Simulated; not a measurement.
**C5H10O2: a spread of methods and bases**

How do the results and run time of C5H10O2 respond when the settings are drawn wide?

Program: an electronic-structure code, Gaussian basis. Level of theory: the settings change from run to run. These are calculated values, not measurements.

### Step 1. The molecule

The geometry comes from an earlier relaxation with PBE0-D4 in a triple-zeta def2 set; it is a stationary point, not always the lowest conformer.

SMILES `CC(=O)OC(C)C`, 17 atoms, charge 0, spin multiplicity 1.

Atoms are counted from 1 here; the program's logs count them from 0.

Bond lengths: C1–C2 1.499 Å, C1–H8 1.092 Å, C1–H9 1.087 Å, C1–H10 1.092 Å, C2–O3 1.202 Å, C2–O4 1.339 Å, O4–C5 1.443 Å, C5–C6 1.513 Å, C5–C7 1.510 Å, C5–H11 1.093 Å, C6–H12 1.093 Å, C6–H13 1.090 Å, C6–H14 1.092 Å, C7–H15 1.091 Å, C7–H16 1.092 Å, C7–H17 1.093 Å. Angles: C2–C1–H8 109.9°, C2–C1–H9 109.6°, C2–C1–H10 109.8°, H8–C1–H9 110.1°, H8–C1–H10 107.3°, H9–C1–H10 110.1°, C1–C2–O3 125.1°, C1–C2–O4 110.8°, O3–C2–O4 124.1°, C2–O4–C5 117.1°, O4–C5–C6 109.6°, O4–C5–C7 106.2°, O4–C5–H11 107.4°, C6–C5–C7 113.2°, C6–C5–H11 109.5°, C7–C5–H11 110.6°, C5–C6–H12 110.4°, C5–C6–H13 110.7° and more.

### Step 2. B2GP-PLYP/STO-3G

Set apart from the defaults: multiplicity 3, coordinates scaled by 1.25, relativity set to none, the search for lower states set to full.

File in.yaml:

```yaml
crystal:
  periodic: [false, false, false]
  atoms:
    - {symbol: C, position_ang: [2.818433, 0.277841, 2.006663]}
    - {symbol: C, position_ang: [1.710267, -0.530142, 0.730489]}
    - {symbol: O, position_ang: [2.089631, -1.710144, -0.119580]}
    - {symbol: O, position_ang: [0.224540, 0.237393, 0.660907]}
    - {symbol: C, position_ang: [-0.975255, -0.401601, -0.524039]}
    - {symbol: C, position_ang: [-0.634033, 0.336501, -2.230979]}
    - {symbol: C, position_ang: [-2.677855, 0.047271, 0.154470]}
    - {symbol: H, position_ang: [2.221486, 0.237121, 3.232905]}
    - {symbol: H, position_ang: [4.013221, -0.367993, 2.046698]}
    - {symbol: H, position_ang: [3.006703, 1.591801, 1.690403]}
    - {symbol: H, position_ang: [-0.818677, -1.757628, -0.573365]}
    - {symbol: H, position_ang: [-0.723964, 1.699008, -2.188182]}
    - {symbol: H, position_ang: [0.607901, -0.015018, -2.668963]}
    - {symbol: H, position_ang: [-1.550069, -0.125540, -3.131891]}
    - {symbol: H, position_ang: [-2.865916, -0.491493, 1.393454]}
    - {symbol: H, position_ang: [-3.650716, -0.430559, -0.675029]}
    - {symbol: H, position_ang: [-2.819447, 1.402556, 0.246166]}
basis:
  gaussian: {orbitals: STO-3G}
magnetization: {spin_polarized: true, initial_magnetization: 2}
hamiltonian: {xc: {name: B2GP-PLYP}, pseudopotentials: {relativity: none}}
scf: {lower_state_search: full}
output: {forces: true}
```

Launch:

```console
> dft run in.yaml --threads 2 --pin off --events-out ev --progress --plain --max-ram 20480MiB --backend cpu
```

Standard output, shortened:

```text
Functional definition: B2GP-PLYP
  name "B2GP-PLYP"
  cite "Karton, Tarnopolsky, Lamère, Schatz & Martin, J. Phys. Chem. A 112, 12868 (2008) doi:10.1021/jp801805p"
  cite "Becke, Phys. Rev. A 38, 3098 (1988) doi:10.1103/PhysRevA.38.3098"
  cite "Lee, Yang & Parr, Phys. Rev. B 37, 785 (1988) doi:10.1103/PhysRevB.37.785"
[...]
629 factors; integrals over basis functions are off by at most 5.4e-5 eV
[...]
mean field -9278.64237828 eV, -340.9838181120 hartree, gradient 2.9e-6 eV, S^2 2.025143; 13 other end points of the search recorded, 0 dependent functions left out
7 core orbitals not correlated: weight in the atoms' cores, before any rotation towards them, 1.000 or more for the frozen orbitals, at most 0.000 for the correlated occupied ones
reference -9278.64250689 eV, -340.9838228383 hartree; 22, 20 occupied and 16, 18 virtual orbitals, 629 factors
second order -15.71834893 eV of doubles, -0.00000000 eV of singles
[...]
Total energy: -9284.30111250 eV, -341.1917727590 hartree
Atom 0 at     2.818433     0.277841     2.006663 Å, force     0.059573     0.213761     0.203111 eV/Å
Atom 1 at     1.710267    -0.530142     0.730489 Å, force    -1.281823     2.309109     1.355664 eV/Å
Atom 2 at     2.089631    -1.710144    -0.119580 Å, force    -0.860238     2.608522     1.869678 eV/Å
Atom 3 at     0.224540     0.237393     0.660907 Å, force     0.593404    -3.652568    -2.971190 eV/Å
Atom 4 at    -0.975255    -0.401601    -0.524039 Å, force     1.572540    -0.685658     0.652825 eV/Å
Atom 5 at    -0.634033     0.336501    -2.230979 Å, force    -0.037188     0.424108    -0.836642 eV/Å
Atom 6 at    -2.677855     0.047271     0.154470 Å, force    -0.797636     0.357452     0.303893 eV/Å
Atom 7 at     2.221486     0.237121     3.232905 Å, force     2.490471     0.026974    -5.225338 eV/Å
Atom 8 at     4.013221    -0.367993     2.046698 Å, force    -5.084172     2.712030    -0.199048 eV/Å
Atom 9 at     3.006703     1.591801     1.690403 Å, force    -0.777914    -5.609539     1.196917 eV/Å
Atom 10 at    -0.818677    -1.757628    -0.573365 Å, force    -0.763192     5.352764     0.131637 eV/Å
Atom 11 at    -0.723964     1.699008    -2.188182 Å, force     0.398753    -5.825770    -0.089399 eV/Å
Atom 12 at     0.607901    -0.015018    -2.668963 Å, force    -5.239017     1.453485     1.996009 eV/Å
Atom 13 at    -1.550069    -0.125540    -3.131891 Å, force     3.817392     1.889864     3.902498 eV/Å
Atom 14 at    -2.865916    -0.491493     1.393454 Å, force     0.950650     2.233270    -5.282155 eV/Å
Atom 15 at    -3.650716    -0.430559    -0.675029 Å, force     4.235060     1.968145     3.424803 eV/Å
Atom 16 at    -2.819447     1.402556     0.246166 Å, force     0.723335    -5.775948    -0.433261 eV/Å
Dipole moment:    -0.084246     0.021635    -0.032880 e Å
```

Wall time 18 s (2 threads of AMD EPYC 7R13, shared host).

Largest force 5.840 eV/Å, dipole 0.45 D, ⟨S²⟩ 2.025.

### Step 3. SPW92/cc-pVTZ

File in.yaml:

```yaml
crystal:
  periodic: [false, false, false]
  atoms:
    - {symbol: C, position_ang: [2.254746, 0.222273, 1.605331]}
    - {symbol: C, position_ang: [1.368214, -0.424113, 0.584391]}
    - {symbol: O, position_ang: [1.671705, -1.368115, -0.095664]}
    - {symbol: O, position_ang: [0.179632, 0.189915, 0.528726]}
    - {symbol: C, position_ang: [-0.780204, -0.321281, -0.419232]}
    - {symbol: C, position_ang: [-0.507226, 0.269201, -1.784783]}
    - {symbol: C, position_ang: [-2.142284, 0.037817, 0.123576]}
    - {symbol: H, position_ang: [1.777189, 0.189697, 2.586324]}
    - {symbol: H, position_ang: [3.210577, -0.294394, 1.637358]}
    - {symbol: H, position_ang: [2.405362, 1.273441, 1.352322]}
    - {symbol: H, position_ang: [-0.654942, -1.406103, -0.458692]}
    - {symbol: H, position_ang: [-0.579171, 1.359207, -1.750545]}
    - {symbol: H, position_ang: [0.486321, -0.012014, -2.135171]}
    - {symbol: H, position_ang: [-1.240055, -0.100432, -2.505513]}
    - {symbol: H, position_ang: [-2.292733, -0.393194, 1.114763]}
    - {symbol: H, position_ang: [-2.920573, -0.344448, -0.540024]}
    - {symbol: H, position_ang: [-2.255557, 1.122044, 0.196932]}
basis:
  gaussian: {orbitals: cc-pVTZ}
hamiltonian: {xc: {name: SPW92}}
output: {forces: true}
```

Launch:

```console
> dft run in.yaml --threads 2 --pin off --events-out ev --progress --plain --max-ram 20480MiB --backend cuda --devices 0, --max-vram 18GiB
```

Standard output, shortened:

```text
Functional definition: SPW92
  name "SPW92"
  cite "Dirac, Proc. Camb. Phil. Soc. 26, 376 (1930) doi:10.1017/S0305004100016108"
  cite "Slater, Phys. Rev. 81, 385 (1951) doi:10.1103/PhysRev.81.385"
  cite "Perdew & Wang, Phys. Rev. B 45, 13244 (1992) doi:10.1103/PhysRevB.45.13244"
[...]
1754 factors; their error is unknown
[...]
mean field -9367.18711489 eV, -344.2377771646 hartree, gradient 4.0e-5 eV, S^2 0.000000; 0 other end points of the search recorded, 0 dependent functions left out
[...]
reference -9367.18715834 eV, -344.2377787616 hartree; 28, 28 occupied and 322, 322 virtual orbitals, 1754 factors
Total energy: -9367.18715834 eV, -344.2377787616 hartree
Atom 0 at     2.254746     0.222273     1.605331 Å, force    -0.345994    -0.214972    -0.358406 eV/Å
Atom 1 at     1.368214    -0.424113     0.584391 Å, force     0.128496     0.348322     0.353676 eV/Å
[...]
Atom 7 at     1.777189     0.189697     2.586324 Å, force    -0.130256     0.011690     0.261316 eV/Å
Atom 8 at     3.210577    -0.294394     1.637358 Å, force     0.251978    -0.157707    -0.010640 eV/Å
Atom 9 at     2.405362     1.273441     1.352322 Å, force     0.028832     0.284800    -0.053313 eV/Å
Atom 10 at    -0.654942    -1.406103    -0.458692 Å, force     0.122297    -0.370532    -0.009179 eV/Å
Atom 11 at    -0.579171     1.359207    -1.750545 Å, force    -0.032467     0.292831     0.039609 eV/Å
Atom 12 at     0.486321    -0.012014    -2.135171 Å, force     0.299250    -0.107424    -0.069634 eV/Å
Atom 13 at    -1.240055    -0.100432    -2.505513 Å, force    -0.198014    -0.098653    -0.181970 eV/Å
Atom 14 at    -2.292733    -0.393194     1.114763 Å, force    -0.030146    -0.114106     0.262073 eV/Å
Atom 15 at    -2.920573    -0.344448    -0.540024 Å, force    -0.197026    -0.098811    -0.183269 eV/Å
Atom 16 at    -2.255557     1.122044     0.196932 Å, force    -0.005720     0.299888     0.005585 eV/Å
Dipole moment:    -0.237258     0.293639     0.124233 e Å
```

Run time: 4.1 s. Hardware: 1 × H100 (card shared with other runs) with 2 threads of AMD EPYC 7R13, shared host; peak host memory 0.87 GiB.

Largest force 0.571 eV/Å, dipole 1.91 D.

### Step 4. PBE/cc-pVDZ

This run has charge +1, multiplicity 2.

in.yaml, as its differences from that of step 3:

```diff
@@ -21,4 +21,6 @@
 basis:
-  gaussian: {orbitals: cc-pVTZ}
-hamiltonian: {xc: {name: SPW92}}
+  gaussian: {orbitals: cc-pVDZ}
+total_charge: 1
+magnetization: {spin_polarized: true, initial_magnetization: 1}
+hamiltonian: {xc: {name: PBE}}
 output: {forces: true}
```

Launch:

```console
> dft run in.yaml --threads 2 --pin off --events-out ev --progress --plain --max-ram 20480MiB --backend cpu
```

Standard output, shortened:

```text
Functional definition: PBE
  name "PBE"
  cite "Perdew, Burke & Ernzerhof, Phys. Rev. Lett. 77, 3865 (1996) doi:10.1103/PhysRevLett.77.3865"
  parent pbe
[...]
1750 factors; their error is unknown
[...]
mean field -9422.21658451 eV, -346.2600728730 hartree, gradient 1.8e-5 eV, S^2 0.752448; 8 other end points of the search recorded, 0 dependent functions left out
[...]
reference -9422.21662711 eV, -346.2600744387 hartree; 28, 27 occupied and 120, 121 virtual orbitals, 1750 factors
Total energy: -9422.21662711 eV, -346.2600744387 hartree
Atom 0 at     2.254746     0.222273     1.605331 Å, force     0.642192    -0.334514    -0.362974 eV/Å
Atom 1 at     1.368214    -0.424113     0.584391 Å, force    -0.742725     2.402989     2.066635 eV/Å
Atom 2 at     1.671705    -1.368115    -0.095664 Å, force     0.598510    -1.896495    -1.470062 eV/Å
[...]
Atom 7 at     1.777189     0.189697     2.586324 Å, force    -0.510330    -0.236889     0.469319 eV/Å
Atom 8 at     3.210577    -0.294394     1.637358 Å, force     0.570081    -0.212859     0.121114 eV/Å
Atom 9 at     2.405362     1.273441     1.352322 Å, force     0.038030     0.510538    -0.317356 eV/Å
Atom 10 at    -0.654942    -1.406103    -0.458692 Å, force     0.346537    -0.853645    -0.170917 eV/Å
Atom 11 at    -0.579171     1.359207    -1.750545 Å, force    -0.083886     0.501151     0.037380 eV/Å
Atom 12 at     0.486321    -0.012014    -2.135171 Å, force     0.648594    -0.331521    -0.134519 eV/Å
Atom 13 at    -1.240055    -0.100432    -2.505513 Å, force    -0.311780    -0.192263    -0.311605 eV/Å
Atom 14 at    -2.292733    -0.393194     1.114763 Å, force     0.062341    -0.150200     0.628660 eV/Å
Atom 15 at    -2.920573    -0.344448    -0.540024 Å, force    -0.294732    -0.098470    -0.520615 eV/Å
Atom 16 at    -2.255557     1.122044     0.196932 Å, force    -0.308951     0.670766     0.137164 eV/Å
Dipole moment:     0.034559     0.132205     0.202430 e Å
```

Run time: 9 s. Hardware: 2 threads of AMD EPYC 7R13, shared host.

Largest force 3.255 eV/Å, ⟨S²⟩ 0.752.

### Step 5. r2SCANh/aug-cc-pVDZ

Set apart from the defaults: a grid of angular degree 47, a point charge of -1.00 e beside it, D4 dispersion.

in.yaml, as its differences from that of step 4:

```diff
@@ -21,6 +21,4 @@
 basis:
-  gaussian: {orbitals: cc-pVDZ}
-total_charge: 1
-magnetization: {spin_polarized: true, initial_magnetization: 1}
-hamiltonian: {xc: {name: PBE}}
+  gaussian: {orbitals: aug-cc-pVDZ, final_grid: {core_spheres: 20, valence_spheres: 16, degree: 47}, point_charges: [{charge: -1.00, position_ang: [7.467, 0.362, 0.347]}]}
+hamiltonian: {xc: {name: r2SCANh}, dispersion: d4}
 output: {forces: true}
```

Same command.

Standard output, shortened:

```text
Functional definition: r2SCANh
  name "r2SCANh"
  cite "Bursch, Neugebauer, Ehlert & Grimme, J. Chem. Phys. 156, 134105 (2022) doi:10.1063/5.0086040"
  cite "Furness, Kaplan, Ning, Perdew & Sun, J. Phys. Chem. Lett. 11, 8208 (2020) doi:10.1021/acs.jpclett.0c02405"
  cite "Furness, Kaplan, Ning, Perdew & Sun, J. Phys. Chem. Lett. 11, 9248 (2020) doi:10.1021/acs.jpclett.0c03077"
  parent r2scan
[...]
2144 factors; their error is unknown
[...]
mean field -9438.45690748 eV, -346.8568937339 hartree, gradient 2.6e-5 eV, S^2 0.000000; 0 other end points of the search recorded, 0 dependent functions left out
[...]
reference -9438.45694071 eV, -346.8568949552 hartree; 28, 28 occupied and 223, 223 virtual orbitals, 2144 factors
Total energy: -9438.55230881 eV, -346.8603996683 hartree
Atom 0 at     2.254746     0.222273     1.605331 Å, force    -0.004118    -0.099752    -0.059486 eV/Å
[...]
Atom 7 at     1.777189     0.189697     2.586324 Å, force    -0.117036    -0.000812     0.153173 eV/Å
Atom 8 at     3.210577    -0.294394     1.637358 Å, force     0.174759    -0.014105    -0.048432 eV/Å
Atom 9 at     2.405362     1.273441     1.352322 Å, force     0.060699     0.129812    -0.050917 eV/Å
Atom 10 at    -0.654942    -1.406103    -0.458692 Å, force     0.032327    -0.173579    -0.002745 eV/Å
Atom 11 at    -0.579171     1.359207    -1.750545 Å, force    -0.001146     0.160320     0.018322 eV/Å
Atom 12 at     0.486321    -0.012014    -2.135171 Å, force     0.142305    -0.033755    -0.021203 eV/Å
Atom 13 at    -1.240055    -0.100432    -2.505513 Å, force    -0.130736    -0.072050    -0.113882 eV/Å
Atom 14 at    -2.292733    -0.393194     1.114763 Å, force    -0.009672    -0.063548     0.149866 eV/Å
Atom 15 at    -2.920573    -0.344448    -0.540024 Å, force    -0.121333    -0.065416    -0.117539 eV/Å
Atom 16 at    -2.255557     1.122044     0.196932 Å, force    -0.005835     0.170289     0.014335 eV/Å
Dipole moment:    -0.022143     0.308813     0.152266 e Å
```

Wall time 16 s (2 threads of AMD EPYC 7R13, shared host); peak memory 1.1 GiB.

Largest force 0.874 eV/Å, dipole 1.66 D.

### Step 6. LC-wPBE/aug-cc-pVTZ

This run has unrestricted orbitals.

in.yaml, as its differences from that of step 5:

```diff
@@ -21,4 +21,5 @@
 basis:
-  gaussian: {orbitals: aug-cc-pVDZ, final_grid: {core_spheres: 20, valence_spheres: 16, degree: 47}, point_charges: [{charge: -1.00, position_ang: [7.467, 0.362, 0.347]}]}
-hamiltonian: {xc: {name: r2SCANh}, dispersion: d4}
+  gaussian: {orbitals: aug-cc-pVTZ}
+magnetization: {spin_polarized: true, initial_magnetization: 0}
+hamiltonian: {xc: {name: LC-wPBE}}
 output: {forces: true}
```

Launch:

```console
> dft run in.yaml --threads 2 --pin off --events-out ev --progress --plain --max-ram 20480MiB --backend cuda --devices 0, --max-vram 18GiB
```

Standard output, shortened:

```text
Functional definition: LC-wPBE
  name "LC-wPBE"
  cite "Vydrov & Scuseria, J. Chem. Phys. 125, 234109 (2006) doi:10.1063/1.2409292"
  cite "Heyd & Scuseria, J. Chem. Phys. 120, 7274 (2004) doi:10.1063/1.1668634"
  cite "Ernzerhof & Perdew, J. Chem. Phys. 109, 3313 (1998) doi:10.1063/1.476928"
  cite "Perdew, Burke & Ernzerhof, Phys. Rev. Lett. 77, 3865 (1996) doi:10.1103/PhysRevLett.77.3865"
  parent pbe
[...]
2063 factors; their error is unknown
1150 factors; integrals over basis functions are off by at most 3.7e-5 eV
[...]
mean field -9440.85854396 eV, -346.9451522469 hartree, gradient 5.4e-5 eV, S^2 0.000000; 0 other end points of the search recorded, 0 dependent functions left out
[...]
reference -9440.85854398 eV, -346.9451522474 hartree; 28, 28 occupied and 524, 524 virtual orbitals, 2063 factors
Total energy: -9440.85854398 eV, -346.9451522474 hartree
[...]
Atom 7 at     1.777189     0.189697     2.586324 Å, force     0.030953    -0.014244    -0.089701 eV/Å
Atom 8 at     3.210577    -0.294394     1.637358 Å, force    -0.055986     0.028282    -0.002646 eV/Å
Atom 9 at     2.405362     1.273441     1.352322 Å, force    -0.014917    -0.095088     0.001931 eV/Å
Atom 10 at    -0.654942    -1.406103    -0.458692 Å, force    -0.015338     0.078904     0.011890 eV/Å
Atom 11 at    -0.579171     1.359207    -1.750545 Å, force     0.002087    -0.080020     0.004978 eV/Å
Atom 12 at     0.486321    -0.012014    -2.135171 Å, force    -0.061348     0.016402     0.028264 eV/Å
Atom 13 at    -1.240055    -0.100432    -2.505513 Å, force     0.050401     0.021112     0.058627 eV/Å
Atom 14 at    -2.292733    -0.393194     1.114763 Å, force     0.017806     0.027877    -0.070905 eV/Å
Atom 15 at    -2.920573    -0.344448    -0.540024 Å, force     0.056721     0.025581     0.042035 eV/Å
Atom 16 at    -2.255557     1.122044     0.196932 Å, force     0.019918    -0.078643    -0.009856 eV/Å
Dipole moment:    -0.248929     0.307939     0.131858 e Å
```

Wall time 8.5 s (1 × H100 (card shared with other runs) with 2 threads of AMD EPYC 7R13, shared host); peak host memory 1.4 GiB.

Largest force 0.098 eV/Å, dipole 2.00 D, ⟨S²⟩ 0.000.

### Step 7. B97/6-31G

in.yaml, as its differences from that of step 6:

```diff
@@ -21,5 +21,3 @@
 basis:
-  gaussian: {orbitals: aug-cc-pVTZ}
-magnetization: {spin_polarized: true, initial_magnetization: 0}
-hamiltonian: {xc: {name: LC-wPBE}}
-output: {forces: true}
+  gaussian: {orbitals: 6-31G}
+hamiltonian: {xc: {name: B97}}
```

Launch:

```console
> dft run in.yaml --threads 2 --pin off --events-out ev --progress --plain --max-ram 20480MiB --backend cpu
```

Standard output, shortened:

```text
Functional definition: B97
  name "B97"
  cite "Becke, J. Chem. Phys. 107, 8554 (1997) doi:10.1063/1.475007"
[...]
      + integral(e_c_pw_opposite_spin*poly(b97_u_opposite, cos0, cos1, cos2))
1105 factors; integrals over basis functions are off by at most 1.9e-4 eV
[...]
mean field -9436.76903718 eV, -346.7948656446 hartree, gradient 2.2e-5 eV, S^2 0.000000; 0 other end points of the search recorded, 0 dependent functions left out
reference -9436.76905641 eV, -346.7948663513 hartree; 28, 28 occupied and 55, 55 virtual orbitals, 1105 factors
Total energy: -9436.76905641 eV, -346.7948663513 hartree
```

Run time: 3.7 s. Hardware: 2 threads of AMD EPYC 7R13, shared host.

### Step 8. PBEsol/cc-pVTZ-DK

Set apart from the defaults: charge +1, multiplicity 2, the search for lower states set to light.

in.yaml, as its differences from that of step 7:

```diff
@@ -21,3 +21,7 @@
 basis:
-  gaussian: {orbitals: 6-31G}
-hamiltonian: {xc: {name: B97}}
+  gaussian: {orbitals: cc-pVTZ-DK}
+total_charge: 1
+magnetization: {spin_polarized: true, initial_magnetization: 1}
+hamiltonian: {xc: {name: PBEsol}}
+scf: {lower_state_search: light}
+output: {forces: true}
```

Launch:

```console
> dft run in.yaml --threads 2 --pin off --events-out ev --progress --plain --max-ram 20480MiB --backend cuda --devices 0, --max-vram 18GiB
```

Standard output, shortened:

```text
Functional definition: PBEsol
  name "PBEsol"
  cite "Perdew et al., Phys. Rev. Lett. 100, 136406 (2008) doi:10.1103/PhysRevLett.100.136406"
  cite "Perdew, Burke & Ernzerhof, Phys. Rev. Lett. 77, 3865 (1996) doi:10.1103/PhysRevLett.77.3865"
  parent pbesol
[...]
1759 factors; their error is unknown
[...]
mean field -9393.26209671 eV, -345.1960150724 hartree, gradient 3.3e-5 eV, S^2 0.752356; 6 other end points of the search recorded, 0 dependent functions left out
[...]
reference -9393.26214038 eV, -345.1960166772 hartree; 28, 27 occupied and 322, 323 virtual orbitals, 1759 factors
Total energy: -9393.26214038 eV, -345.1960166772 hartree
Relativity: scalar
Atom 0 at     2.254746     0.222273     1.605331 Å, force     0.561432    -0.360223    -0.463006 eV/Å
Atom 1 at     1.368214    -0.424113     0.584391 Å, force    -0.786700     2.079735     1.718398 eV/Å
[...]
Atom 7 at     1.777189     0.189697     2.586324 Å, force    -0.417645    -0.233872     0.272796 eV/Å
Atom 8 at     3.210577    -0.294394     1.637358 Å, force     0.366027    -0.112087     0.110050 eV/Å
Atom 9 at     2.405362     1.273441     1.352322 Å, force     0.009597     0.294612    -0.259254 eV/Å
Atom 10 at    -0.654942    -1.406103    -0.458692 Å, force     0.365203    -0.688678    -0.187417 eV/Å
Atom 11 at    -0.579171     1.359207    -1.750545 Å, force    -0.088379     0.264440     0.062106 eV/Å
Atom 12 at     0.486321    -0.012014    -2.135171 Å, force     0.439854    -0.283407    -0.041984 eV/Å
Atom 13 at    -1.240055    -0.100432    -2.505513 Å, force    -0.158189    -0.111373    -0.155932 eV/Å
Atom 14 at    -2.292733    -0.393194     1.114763 Å, force     0.104910    -0.046338     0.438721 eV/Å
Atom 15 at    -2.920573    -0.344448    -0.540024 Å, force    -0.129557    -0.003346    -0.396119 eV/Å
Atom 16 at    -2.255557     1.122044     0.196932 Å, force    -0.282012     0.465319     0.123857 eV/Å
Dipole moment:    -0.010775     0.154715     0.197533 e Å
```

Wall time 9.5 s (1 × H100 (card shared with other runs) with 2 threads of AMD EPYC 7R13, shared host); peak host memory 0.95 GiB.

Largest force 2.810 eV/Å, ⟨S²⟩ 0.752.

[end of part 1 of 2]
